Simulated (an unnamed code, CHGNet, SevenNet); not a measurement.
# Ladder of methods for the formation enthalpy of rock-salt HfC

Reference value: -1.171 ± 0.03 eV/atom (measured, 298 K, copied from a table, unchecked, not corrected to a static lattice; as tabulated in Wang et al. (2021), doi:10.1038/s41598-021-94550-5).

| level (code) | value (eV/atom) | difference (eV/atom) |
|---|---|---|
| CHGNet 0.3.0 | -0.917 | +0.254 |
| CHGNet-r²SCAN | -1.127 | +0.044 |
| SevenNet-l3i5 | -0.940 | +0.231 |
| LDA (unnamed code) | -1.018 | +0.153 |
| PBE (unnamed code) | -0.918 | +0.253 |
| PBEsol (unnamed code) | -0.995 | +0.176 |
| r²SCAN (unnamed code) | -1.086 | +0.085 |
| HSE06 (unnamed code) | -1.029 | +0.142 |
| PBE0 (unnamed code) | -1.028 | +0.143 |

Once the reference is moved by up to 0.100 eV/atom (a margin picked here for doubts on the reference and the settings, and for temperature and zero-point motion) and values within 0.010 eV/atom count as equal, the nearest can be CHGNet-r²SCAN (+0.044 eV/atom) or r²SCAN (+0.085 eV/atom). By the same margin the farthest can be CHGNet 0.3.0 (+0.254 eV/atom) or PBE (+0.253 eV/atom).

The measured value isn't corrected to a static lattice, so vibrations enter the comparison.  Density-functional levels without +SOC have no spin–orbit coupling, which shifts binding energies of heavy elements. HSE06: exact exchange on metals is sensitive to the k mesh and can open a false gap. Each level is taken at its own relaxed cell. The unnamed code's density-functional and Hartree–Fock values are scalar-relativistic unless marked +SOC, with PAW data made under PBE.

Machine-learned potentials (CHGNet 0.3.0, CHGNet-r²SCAN, SevenNet-l3i5) are trained on DFT data: a solid inside that data is no test of them.

Differences are worked out from the printed values.

The unnamed code is a program for electronic structure.
